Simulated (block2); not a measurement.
**C2H3Cl (SMILES C=CCl) at DMRG/STO-3G**

What is the energy change on altering one bond length of C2H3Cl at DMRG/STO-3G? Input form: a Python script.

Program for the calculation: block2 0.5.4.

7 further runs of the same task are left out: 3 that didn't finish, 4 set aside as unsound or not needed.

**1. The system as given**

C2H3Cl: 6 atoms, total charge 0, spin state singlet. As SMILES, `C=CCl`. The shape is that of a PBE0-D4/def2-TZVP optimisation.

Bond lengths: C1–C2 1.320 Å, C2–Cl3 1.721 Å, C1–H4 1.083 Å, C1–H5 1.083 Å, C2–H6 1.083 Å. Angles: C1–C2–Cl3 123.5°, C1–C2–H6 123.6°, Cl3–C2–H6 112.9°, C2–C1–H4 122.1°, C2–C1–H5 119.4°, H4–C1–H5 118.4°.

**2. A single-point energy at DMRG/STO-3G**

Input file run_dmrg.py:

```python
import numpy as np
from pyscf import cc, dft, gto, mcscf, mp, scf
from pyblock2._pyscf.ao2mo import integrals as itg
from pyblock2.driver.core import DMRGDriver, SymmetryTypes
from scipy.stats import linregress

geom = [
    ("C", (-0.461860, 0.202020, -0.539180)),
    ("C", (0.378470, -0.011560, 0.455830)),
    ("Cl", (0.897380, -1.579540, 0.939640)),
    ("H", (-0.883050, -0.607730, -1.121290)),
    ("H", (-0.744690, 1.217510, -0.788270)),
    ("H", (0.813760, 0.779300, 1.053260)),
]
mol = gto.M(
    atom=geom,
    basis="sto-3g",
    spin=0,
    verbose=4,
    max_memory=2000,
)
print("basis functions = %d" % (mol.nao))
mf = scf.RHF(mol)
mf.conv_tol = 1e-10
mf.max_cycle = 200
mf.kernel()
if not mf.converged:
    mf = mf.newton().run(mf.mo_coeff, mf.mo_occ)
print("reference energy = %.10f" % (mf.e_tot))
# MP2, CCSD and CCSD(T) with the same frozen core
ref = mf
pt = mp.MP2(ref, frozen=7).run()
mycc = cc.CCSD(ref, frozen=7)
mycc.max_cycle = 150
mycc.kernel()
print(f"E(MP2) = {pt.e_tot:.10f}")
if mycc.converged:
    print("E(CCSD) = %.10f" % (mycc.e_tot))
    print(f"E(CCSD(T)) = {mycc.e_tot + mycc.ccsd_t():.10f}")
    print("T1 diagnostic = %.4f" % (mycc.get_t1_diagnostic()))
# a few density functionals on the same geometry and basis
ks = dft.RKS(mol, xc="hse06").set(conv_tol=1e-9, verbose=3).run()
if ks.converged:
    print("E(HSE06) = %.8f" % (ks.e_tot))
ks = dft.RKS(mol, xc="tpssh").set(conv_tol=1e-9, verbose=3).run()
if ks.converged:
    print(f"E(TPSSh) = {ks.e_tot:.8f}")
ks = dft.RKS(mol, xc="r2scan").set(conv_tol=1e-9, verbose=3).run()
if ks.converged:
    print(f"E(r2SCAN) = {ks.e_tot:.8f}")
ks = dft.RKS(mol, xc="wb97x").set(conv_tol=1e-9, verbose=3).run()
if ks.converged:
    print("E(wB97X) = %.8f" % (ks.e_tot))
ks = dft.RKS(mol, xc="blyp").set(conv_tol=1e-9, verbose=3).run()
if ks.converged:
    print("E(BLYP) = %.8f" % (ks.e_tot))
# natural orbitals of MP2 give a compact matrix product state
occ_no, mo = mcscf.addons.make_natural_orbitals(mp.MP2(mf, frozen=7).run())
mf.mo_coeff = mo
ncas, n_elec, spin, ecore, h1e, g2e, orb_sym = itg.get_rhf_integrals(mf, ncore=7, ncas=15, pg_symm=False, g2e_symm=1)
dmrg = DMRGDriver(scratch="./tmp", symm_type=SymmetryTypes.SU2, stack_mem=1500 << 20, n_threads=1)
# orbital ordering
idx = dmrg.orbital_reordering(h1e, g2e, method="fiedler")
print("orbital order:", idx.tolist())
h1e = h1e[np.ix_(idx, idx)]
g2e = g2e[np.ix_(idx, idx, idx, idx)]
orb_sym = np.array(orb_sym)[idx]
dmrg.initialize_system(n_sites=ncas, n_elec=n_elec, spin=spin, orb_sym=orb_sym)
mpo = dmrg.get_qc_mpo(h1e=h1e, g2e=g2e, ecore=ecore, iprint=1)
occs = np.array([1.9] * 9 + [0.1] * 6)[idx]
psi = dmrg.get_random_mps(tag="GS", bond_dim=25, nroots=1, occs=occs)
bond_dims = [25] * 2 + [50] * 3 + [100] * 2
noises = [0.0001] * 2 + [0.0001] * 3 + [1e-05] * 2 + [0]
thrds = [1e-07] * 7
e = dmrg.dmrg(mpo, psi, n_sweeps=13, tol=1e-06, bond_dims=bond_dims, noises=noises, thrds=thrds, iprint=1)
ms, dws, es = dmrg.get_dmrg_results()
print("discarded weight = %.3e" % (dws[-1]))
print("final energy = %.10f" % (e))
dm1 = dmrg.get_1pdm(psi)
print("occupation numbers =", np.round(np.linalg.eigvalsh(dm1)[::-1], 5).tolist())
c_act = mf.mo_coeff[:, 7:22][:, idx]
dm_ao = c_act @ dm1 @ c_act.T + 2 * mf.mo_coeff[:, :7] @ mf.mo_coeff[:, :7].T
print("dipole / D =", np.round(scf.hf.dip_moment(mol, dm_ao, verbose=0), 4).tolist())
print(f"max block entropy = {max(dmrg.get_bipartite_entanglement(psi)):.4f}")
# reverse schedule: lower the bond dimension without noise and extrapolate in the discarded weight
psi = dmrg.adjust_mps(psi, dot=2)[0]
back = [90, 75, 60, 45]
dmrg.dmrg(mpo, psi, n_sweeps=4 * len(back), tol=0, bond_dims=[m for m in back for _ in range(4)], noises=[0] * (4 * len(back)), thrds=[1e-9] * (4 * len(back)), iprint=1)
ms, dws, es = dmrg.get_dmrg_results()
ms, dws, es = ms[3::4], dws[3::4], np.array(es)[3::4, 0]
fit = linregress(dws, es)
print("M values =", np.round(ms, 1).tolist())
print("discarded weights =", np.round(dws, 12).tolist())
print("energies at each M =", np.round(es, 9).tolist())
print(f"extrapolated energy = {fit.intercept:.8f}")
print("extrapolation error = %.3e" % (abs(fit.intercept - es.min()) / 5))
```

Launch:

```sh
$ python run_dmrg.py
```

What it wrote:

```text
[INPUT] verbose = 4
[INPUT] num. atoms = 6
[INPUT] num. electrons = 32
[INPUT] charge = 0
[INPUT] spin (= nelec alpha-beta = 2S) = 0
[INPUT] symmetry False subgroup None
[INPUT] Mole.unit = angstrom
[INPUT] Symbol           X                Y                Z      unit          X                Y                Z       unit  Magmom
[INPUT]  1 C     -0.461860000000   0.202020000000  -0.539180000000 AA   -0.872788907892   0.381762471685  -1.018902531843 Bohr   0.0
[INPUT]  2 C      0.378470000000  -0.011560000000   0.455830000000 AA    0.715204646364  -0.021845234000   0.861393859360 Bohr   0.0
[INPUT]  3 Cl     0.897380000000  -1.579540000000   0.939640000000 AA    1.695802429662  -2.984898002795   1.775662255686 Bohr   0.0
[INPUT]  4 H     -0.883050000000  -0.607730000000  -1.121290000000 AA   -1.668722654297  -1.148443257682  -2.118931006214 Bohr   0.0
[INPUT]  5 H     -0.744690000000   1.217510000000  -0.788270000000 AA   -1.407260147702   2.300760453919  -1.489614412211 Bohr   0.0
[INPUT]  6 H      0.813760000000   0.779300000000   1.053260000000 AA    1.537783531126   1.472663568874   1.990372937959 Bohr   0.0

nuclear repulsion = 89.2688570161712
number of shells = 14
number of NR pGTOs = 66
number of NR cGTOs = 22
basis = sto-3g
ecp = {}
CPU time:         0.72
basis functions = 22

******** <class 'pyscf.scf.hf.RHF'> ********
method = RHF
initial guess = minao
damping factor = 0
level_shift factor = 0
DIIS = <class 'pyscf.scf.diis.CDIIS'>
diis_start_cycle = 1
diis_space = 8
diis_damp = 0
SCF conv_tol = 1e-10
SCF conv_tol_grad = None
SCF max_cycles = 200
direct_scf = True
direct_scf_tol = 1e-13
chkfile to save SCF result = tmpl6574eas
max_memory 2000 MB (current use 130 MB)
Set gradient conv threshold to 1e-05
Initial guess from minao.
init E= -531.184046244626
  HOMO = -0.209818949307458  LUMO = 0.181130190751297  gap/eV = 10.63827
cycle= 1 E= -531.040355051734  delta_E= 0.144  |g|= 0.272  |ddm|= 3.05
  HOMO = -0.328525962175018  LUMO = 0.243589376656907  gap/eV = 15.56805
cycle= 2 E= -531.072609320888  delta_E= -0.0323  |g|= 0.104  |ddm|= 0.573
  HOMO = -0.32395585796625  LUMO = 0.281064811574359  gap/eV = 16.46345
cycle= 3 E= -531.075865524857  delta_E= -0.00326  |g|= 0.0298  |ddm|= 0.153
  HOMO = -0.324654506533884  LUMO = 0.287898043752639  gap/eV = 16.66840
cycle= 4 E= -531.076278787249  delta_E= -0.000413  |g|= 0.00609  |ddm|= 0.0615
  HOMO = -0.326735607947177  LUMO = 0.285085451130106  gap/eV = 16.64850
cycle= 5 E= -531.076295579801  delta_E= -1.68e-05  |g|= 0.00137  |ddm|= 0.0112
  HOMO = -0.326550619164431  LUMO = 0.285497106601785  gap/eV = 16.65467
cycle= 6 E= -531.076296999522  delta_E= -1.42e-06  |g|= 0.000263  |ddm|= 0.00414
  HOMO = -0.326581592110793  LUMO = 0.285492233464876  gap/eV = 16.65538
cycle= 7 E= -531.076297041096  delta_E= -4.16e-08  |g|= 6.43e-05  |ddm|= 0.000719
  HOMO = -0.326578821970426  LUMO = 0.285487710436604  gap/eV = 16.65518
cycle= 8 E= -531.076297043481  delta_E= -2.38e-09  |g|= 1.01e-05  |ddm|= 0.000156
  HOMO = -0.326577143079623  LUMO = 0.285487206366769  gap/eV = 16.65512
cycle= 9 E= -531.076297043561  delta_E= -7.99e-11  |g|= 7.97e-07  |ddm|= 3.21e-05
  HOMO = -0.326577089547718  LUMO = 0.285487121419562  gap/eV = 16.65512
Extra cycle  E= -531.076297043561  delta_E= -2.27e-13  |g|= 2.61e-07  |ddm|= 1.44e-06
converged SCF energy = -531.076297043561
reference energy = -531.0762970436

******** <class 'pyscf.mp.mp2.RMP2'> ********
nocc = 9, nmo = 15
frozen orbitals 7
max_memory 2000 MB (current use 144 MB)
E(RMP2) = -531.203744112192  E_corr = -0.127447068630823
E(SCS-RMP2) = -531.213214751377  E_corr = -0.136917707815833
E_corr(same-spin) = -0.0184832013936392
E_corr(oppo-spin) = -0.108963867237183

******** <class 'pyscf.cc.ccsd.CCSD'> ********
CC2 = 0
CCSD nocc = 9, nmo = 15
frozen orbitals 7
max_cycle = 150
direct = 0
conv_tol = 1e-07
conv_tol_normt = 1e-05
diis_space = 6
diis_start_cycle = 0
diis_start_energy_diff = 1e+09
max_memory 2000 MB (current use 144 MB)
Init t2, MP2 energy = -531.203744114546  E_corr(MP2) -0.127447070985029
Init E_corr(CCSD) = -0.127447070985064
cycle = 1  E_corr(CCSD) = -0.14905646562681  dE = -0.0216093946  norm(t1,t2) = 0.0520676
cycle = 2  E_corr(CCSD) = -0.156904668004845  dE = -0.00784820238  norm(t1,t2) = 0.0238318
cycle = 3  E_corr(CCSD) = -0.163178732303569  dE = -0.0062740643  norm(t1,t2) = 0.0121037
cycle = 4  E_corr(CCSD) = -0.163485558739011  dE = -0.000306826435  norm(t1,t2) = 0.00229892
cycle = 5  E_corr(CCSD) = -0.163396100046471  dE = 8.94586925e-05  norm(t1,t2) = 0.000672414
cycle = 6  E_corr(CCSD) = -0.163396856947704  dE = -7.56901234e-07  norm(t1,t2) = 0.00010791
cycle = 7  E_corr(CCSD) = -0.163400370962426  dE = -3.51401472e-06  norm(t1,t2) = 3.58869e-05
cycle = 8  E_corr(CCSD) = -0.163401015229816  dE = -6.4426739e-07  norm(t1,t2) = 1.1569e-05
cycle = 9  E_corr(CCSD) = -0.163401420973246  dE = -4.0574343e-07  norm(t1,t2) = 3.51394e-06
cycle = 10  E_corr(CCSD) = -0.163401423455277  dE = -2.48203169e-09  norm(t1,t2) = 8.23904e-07
CCSD converged
E(CCSD) = -531.2396984670163  E_corr = -0.1634014234552774
E(MP2) = -531.2037441122
E(CCSD) = -531.2396984670
CCSD(T) correction = -0.00128625288157152
E(CCSD(T)) = -531.2409847199
T1 diagnostic = 0.0046
radial grids:
    Treutler-Ahlrichs [JCP 102, 346 (1995); DOI:10.1063/1.469408] (M4) radial grids

becke partition: Becke, JCP 88, 2547 (1988); DOI:10.1063/1.454033
pruning grids: <function nwchem_prune at 0xf29b43edc180>
grids dens level: 3
symmetrized grids: False
atomic radii adjust function: <function treutler_atomic_radii_adjust at 0xf29b43edc680>
tot grids = 76544
converged SCF energy = -532.014976560836
E(HSE06) = -532.01497656
radial grids:
    Treutler-Ahlrichs [JCP 102, 346 (1995); DOI:10.1063/1.469408] (M4) radial grids

becke partition: Becke, JCP 88, 2547 (1988); DOI:10.1063/1.454033
pruning grids: <function nwchem_prune at 0xf29b43edc180>
grids dens level: 3
symmetrized grids: False
atomic radii adjust function: <function treutler_atomic_radii_adjust at 0xf29b43edc680>
tot grids = 76544
converged SCF energy = -532.262009838126
E(TPSSh) = -532.26200984
radial grids:
    Treutler-Ahlrichs [JCP 102, 346 (1995); DOI:10.1063/1.469408] (M4) radial grids

becke partition: Becke, JCP 88, 2547 (1988); DOI:10.1063/1.454033
pruning grids: <function nwchem_prune at 0xf29b43edc180>
grids dens level: 3
symmetrized grids: False
atomic radii adjust function: <function treutler_atomic_radii_adjust at 0xf29b43edc680>
tot grids = 76544
converged SCF energy = -532.163553600514
E(r2SCAN) = -532.16355360
radial grids:
    Treutler-Ahlrichs [JCP 102, 346 (1995); DOI:10.1063/1.469408] (M4) radial grids

becke partition: Becke, JCP 88, 2547 (1988); DOI:10.1063/1.454033
pruning grids: <function nwchem_prune at 0xf29b43edc180>
grids dens level: 3
symmetrized grids: False
atomic radii adjust function: <function treutler_atomic_radii_adjust at 0xf29b43edc680>
tot grids = 76544
converged SCF energy = -532.211919983496
E(wB97X) = -532.21191998
radial grids:
    Treutler-Ahlrichs [JCP 102, 346 (1995); DOI:10.1063/1.469408] (M4) radial grids

becke partition: Becke, JCP 88, 2547 (1988); DOI:10.1063/1.454033
pruning grids: <function nwchem_prune at 0xf29b43edc180>
grids dens level: 3
symmetrized grids: False
atomic radii adjust function: <function treutler_atomic_radii_adjust at 0xf29b43edc680>
tot grids = 76544
converged SCF energy = -532.107665421098
E(BLYP) = -532.10766542

******** <class 'pyscf.mp.mp2.RMP2'> ********
nocc = 9, nmo = 15
frozen orbitals 7
max_memory 2000 MB (current use 183 MB)
E(RMP2) = -531.203744112192  E_corr = -0.127447068630823
E(SCS-RMP2) = -531.213214751377  E_corr = -0.136917707815833
E_corr(same-spin) = -0.0184832013936392
E_corr(oppo-spin) = -0.108963867237183
orbital order: [14, 12, 13, 4, 5, 3, 8, 9, 11, 7, 6, 10, 0, 2, 1]
integral symmetrize error =  0.0
integral cutoff error =  0.0
mpo terms =      28957

Build MPO | Nsites =    15 | Nterms =      28957 | Algorithm = FastBIP | Cutoff = 1.00e-20
 Site =     0 /    15 .. Mmpo =    14 DW = 0.00e+00 NNZ =       14 SPT = 0.0000 Tmvc = 0.001 T = 0.004
 Site =     1 /    15 .. Mmpo =    50 DW = 0.00e+00 NNZ =       56 SPT = 0.9200 Tmvc = 0.001 T = 0.005
 Site =     2 /    15 .. Mmpo =    74 DW = 0.00e+00 NNZ =      835 SPT = 0.7743 Tmvc = 0.002 T = 0.006
 Site =     3 /    15 .. Mmpo =   104 DW = 0.00e+00 NNZ =      953 SPT = 0.8762 Tmvc = 0.002 T = 0.007
 Site =     4 /    15 .. Mmpo =   142 DW = 0.00e+00 NNZ =     1423 SPT = 0.9036 Tmvc = 0.002 T = 0.008
 Site =     5 /    15 .. Mmpo =   188 DW = 0.00e+00 NNZ =     1913 SPT = 0.9283 Tmvc = 0.002 T = 0.008
 Site =     6 /    15 .. Mmpo =   242 DW = 0.00e+00 NNZ =     2400 SPT = 0.9472 Tmvc = 0.002 T = 0.009
 Site =     7 /    15 .. Mmpo =   242 DW = 0.00e+00 NNZ =    12801 SPT = 0.7814 Tmvc = 0.002 T = 0.017
 Site =     8 /    15 .. Mmpo =   188 DW = 0.00e+00 NNZ =     2400 SPT = 0.9472 Tmvc = 0.001 T = 0.006
 Site =     9 /    15 .. Mmpo =   142 DW = 0.00e+00 NNZ =     1915 SPT = 0.9283 Tmvc = 0.001 T = 0.004
 Site =    10 /    15 .. Mmpo =   104 DW = 0.00e+00 NNZ =     1421 SPT = 0.9038 Tmvc = 0.001 T = 0.003
 Site =    11 /    15 .. Mmpo =    74 DW = 0.00e+00 NNZ =      952 SPT = 0.8763 Tmvc = 0.000 T = 0.003
 Site =    12 /    15 .. Mmpo =    50 DW = 0.00e+00 NNZ =      829 SPT = 0.7759 Tmvc = 0.000 T = 0.002
 Site =    13 /    15 .. Mmpo =    14 DW = 0.00e+00 NNZ =       56 SPT = 0.9200 Tmvc = 0.000 T = 0.000
 Site =    14 /    15 .. Mmpo =     1 DW = 0.00e+00 NNZ =       14 SPT = 0.0000 Tmvc = 0.000 T = 0.000
Ttotal =      0.083 Tmvc-total = 0.018 MPO bond dimension =   242 MaxDW = 0.00e+00
NNZ =        27982 SIZE =       256704 SPT = 0.8910

Rank =     0 Ttotal =      0.084 MPO method = FastBipartite bond dimension =     242 NNZ =        27982 SIZE =       256704 SPT = 0.8910

Sweep =    0 | Direction =  forward | Bond dimension =   25 | Noise =  1.00e-04 | Dav threshold =  1.00e-07
Time elapsed =      0.280 | E =    -531.1918979983 | DW = 4.72821e-06

Sweep =    1 | Direction = backward | Bond dimension =   25 | Noise =  1.00e-04 | Dav threshold =  1.00e-07
Time elapsed =      0.723 | E =    -531.2231553017 | DE = -3.13e-02 | DW = 1.92071e-04

Sweep =    2 | Direction =  forward | Bond dimension =   50 | Noise =  1.00e-04 | Dav threshold =  1.00e-07
Time elapsed =      1.483 | E =    -531.2374103689 | DE = -1.43e-02 | DW = 4.44635e-05

Sweep =    3 | Direction = backward | Bond dimension =   50 | Noise =  1.00e-04 | Dav threshold =  1.00e-07
Time elapsed =      2.535 | E =    -531.2395366232 | DE = -2.13e-03 | DW = 1.46500e-04

Sweep =    4 | Direction =  forward | Bond dimension =   50 | Noise =  1.00e-04 | Dav threshold =  1.00e-07
Time elapsed =      3.575 | E =    -531.2401275017 | DE = -5.91e-04 | DW = 2.02065e-04

Sweep =    5 | Direction = backward | Bond dimension =  100 | Noise =  1.00e-05 | Dav threshold =  1.00e-07
Time elapsed =      5.555 | E =    -531.2409379938 | DE = -8.10e-04 | DW = 9.53655e-06

Sweep =    6 | Direction =  forward | Bond dimension =  100 | Noise =  1.00e-05 | Dav threshold =  1.00e-07
Time elapsed =      8.705 | E =    -531.2411334377 | DE = -1.95e-04 | DW = 2.91051e-05

Sweep =    7 | Direction = backward | Bond dimension =  100 | Noise =  0.00e+00 | Dav threshold =  1.00e-07
Time elapsed =     11.616 | E =    -531.2412580159 | DE = -1.25e-04 | DW = 3.31496e-05

Sweep =    8 | Direction =  forward | Bond dimension =  100 | Noise =  0.00e+00 | Dav threshold =  1.00e-07
Time elapsed =     14.578 | E =    -531.2412780980 | DE = -2.01e-05 | DW = 3.41367e-05

Sweep =    9 | Direction = backward | Bond dimension =  100 | Noise =  0.00e+00 | Dav threshold =  1.00e-07
Time elapsed =     17.498 | E =    -531.2412857455 | DE = -7.65e-06 | DW = 3.49362e-05

Sweep =   10 | Direction =  forward | Bond dimension =  100 | Noise =  0.00e+00 | Dav threshold =  1.00e-07
Time elapsed =     20.452 | E =    -531.2412894645 | DE = -3.72e-06 | DW = 3.53399e-05

Sweep =   11 | Direction = backward | Bond dimension =  100 | Noise =  0.00e+00 | Dav threshold =  1.00e-07
Time elapsed =     23.409 | E =    -531.2412917303 | DE = -2.27e-06 | DW = 3.56408e-05

Sweep =   12 | Direction =  forward | Bond dimension =  100 | Noise =  0.00e+00 | Dav threshold =  1.00e-07
Time elapsed =     26.356 | E =    -531.2412929821 | DE = -1.25e-06 | DW = 3.56488e-05

ATTENTION: DMRG is not converged to desired tolerance of 1.00000e-06
discarded weight = 3.565e-05
final energy = -531.2412929821
occupation numbers = [1.99949, 1.99901, 1.99682, 1.98417, 1.97892, 1.97651, 1.97498, 1.97052, 1.89113, 0.11172, 0.03346, 0.0239, 0.02328, 0.0181, 0.01799]
dipole / D = [-0.5882, 1.5272, -0.5712]
max block entropy = 0.4391

Sweep =    0 | Direction = backward | Bond dimension =   90 | Noise =  0.00e+00 | Dav threshold =  1.00e-09
Time elapsed =      3.226 | E =    -531.2412647370 | DW = 5.33544e-05

Sweep =    1 | Direction =  forward | Bond dimension =   90 | Noise =  0.00e+00 | Dav threshold =  1.00e-09
Time elapsed =      6.158 | E =    -531.2412218956 | DE = 4.28e-05 | DW = 4.67300e-05

Sweep =    2 | Direction = backward | Bond dimension =   90 | Noise =  0.00e+00 | Dav threshold =  1.00e-09
Time elapsed =      9.142 | E =    -531.2412211820 | DE = 7.14e-07 | DW = 4.58923e-05

Sweep =    3 | Direction =  forward | Bond dimension =   90 | Noise =  0.00e+00 | Dav threshold =  1.00e-09
Time elapsed =     12.084 | E =    -531.2412214434 | DE = -2.61e-07 | DW = 4.59163e-05

Sweep =    4 | Direction = backward | Bond dimension =   75 | Noise =  0.00e+00 | Dav threshold =  1.00e-09
Time elapsed =     14.504 | E =    -531.2411460688 | DE = 7.54e-05 | DW = 9.72362e-05

Sweep =    5 | Direction =  forward | Bond dimension =   75 | Noise =  0.00e+00 | Dav threshold =  1.00e-09
Time elapsed =     16.691 | E =    -531.2410274664 | DE = 1.19e-04 | DW = 7.32009e-05

Sweep =    6 | Direction = backward | Bond dimension =   75 | Noise =  0.00e+00 | Dav threshold =  1.00e-09
Time elapsed =     18.860 | E =    -531.2410178183 | DE = 9.65e-06 | DW = 6.70994e-05

Sweep =    7 | Direction =  forward | Bond dimension =   75 | Noise =  0.00e+00 | Dav threshold =  1.00e-09
Time elapsed =     21.052 | E =    -531.2410160881 | DE = 1.73e-06 | DW = 6.63028e-05

Sweep =    8 | Direction = backward | Bond dimension =   60 | Noise =  0.00e+00 | Dav threshold =  1.00e-09
Time elapsed =     22.804 | E =    -531.2408850808 | DE = 1.31e-04 | DW = 1.58049e-04

Sweep =    9 | Direction =  forward | Bond dimension =   60 | Noise =  0.00e+00 | Dav threshold =  1.00e-09
Time elapsed =     24.263 | E =    -531.2407114287 | DE = 1.74e-04 | DW = 1.23813e-04

Sweep =   10 | Direction = backward | Bond dimension =   60 | Noise =  0.00e+00 | Dav threshold =  1.00e-09
Time elapsed =     25.720 | E =    -531.2407072876 | DE = 4.14e-06 | DW = 1.16516e-04

Sweep =   11 | Direction =  forward | Bond dimension =   60 | Noise =  0.00e+00 | Dav threshold =  1.00e-09
Time elapsed =     27.191 | E =    -531.2407053438 | DE = 1.94e-06 | DW = 1.16002e-04

Sweep =   12 | Direction = backward | Bond dimension =   45 | Noise =  0.00e+00 | Dav threshold =  1.00e-09
Time elapsed =     28.308 | E =    -531.2404311645 | DE = 2.74e-04 | DW = 3.03497e-04

Sweep =   13 | Direction =  forward | Bond dimension =   45 | Noise =  0.00e+00 | Dav threshold =  1.00e-09
Time elapsed =     29.215 | E =    -531.2401291396 | DE = 3.02e-04 | DW = 2.45449e-04

Sweep =   14 | Direction = backward | Bond dimension =   45 | Noise =  0.00e+00 | Dav threshold =  1.00e-09
Time elapsed =     30.093 | E =    -531.2401044665 | DE = 2.47e-05 | DW = 2.22626e-04

Sweep =   15 | Direction =  forward | Bond dimension =   45 | Noise =  0.00e+00 | Dav threshold =  1.00e-09
Time elapsed =     30.987 | E =    -531.2401061599 | DE = -1.69e-06 | DW = 2.22888e-04

M values = [90, 75, 60, 45]
discarded weights = [4.5916283e-05, 6.6302785e-05, 0.000116001999, 0.000222887742]
energies at each M = [-531.241221443, -531.241016088, -531.240705344, -531.24010616]
extrapolated energy = -531.24145296
extrapolation error = 4.630e-05
```

Wall time 67 s (1 thread of Arm Neoverse V2, shared host); peak memory 0.34 GiB.

(Part 1 of 2 ends here.)
